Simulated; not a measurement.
Problem. MgS (rock salt, Fm-3m) is relaxed with r²SCAN (plane waves, PAW). What lattice parameters of the conventional cell result?

Solution. a = 5.205 Å.

Problem. Is it a metal or does it have a gap at this level?

Solution. A gap of 3.47 eV, indirect.

Measured, for comparison: a (Å) 5.188 [static lattice; 0 K; as given in Tamar Goldzak, Xiao Wang, Hong-Zhou Ye et al., The Journal of Chemical Physics (2022), arXiv:2208.04865] against 5.205. The calculation is for a static lattice.

The cell was relaxed with r²SCAN under the symmetry of its start; phonons on a q-mesh show no instability.

Potentials: the earlier of the program's two PAW sets. The files were generated under PBE; for other functionals the program regenerates the frozen cores, and for LDA and PBEsol the local potential too.
